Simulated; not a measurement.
In PBEsol (plane waves, PAW), CaSe in the rock salt structure (Fm-3m) relaxes to a = 5.868 Å. Ca has 6 nearest neighbours from 2.93 Å (octahedral); Se has 6 nearest neighbours from 2.93 Å (octahedral). Its formation energy from the elements is -2.05 eV/atom, with no fitted shifts.

It is gapped at this level: 1.88 eV (indirect). The valence maximum lies at Γ and the conduction minimum at X (3 equivalent valleys). HSE06 on the same cell gives 2.91 eV. Gap from PBEsol with spin–orbit coupling: 1.74 eV. The electron mass is 0.27, 0.27, 1.4 mₑ (principal values).

The bulk modulus is 52.0 GPa. The relaxed-ion elastic constants in GPa are C11 = 118, C12 = 18.9, C44 = 27.3. The elastic constants imply a Debye temperature near 335 K. Perturbation theory gives ε∞ = 5.84. Born charges are Ca +2.35, Se -2.35 e.

Measured, for comparison: gap (eV) 3.85 [indirect; temperature not stated; as given in arXiv:2211.14644] against 1.88 (1.74 with spin–orbit coupling); HSE06 2.91; a (Å) 5.916 [room temperature; as given in M J Lucero, T M Henderson, G E Scuseria, Journal of Physics Condensed Matter (2012), arXiv:1111.4515] against 5.868; B₀ (GPa) 51.0 [temperature not stated; as given in S. C. Rakesh Roshan, N. Yedukondalu, Rajmohan Muthaiah et al., ACS Applied Energy Materials (2021), arXiv:2110.13857] against 52.0. The calculation is for a static lattice.

The PBEsol relaxation kept the symmetry of its start. The references are the lowest solids computed at this level, not always the standard phases. Spin–orbit coupling is left out wherever it is not named.

Potentials: the later of the program's two PAW sets.
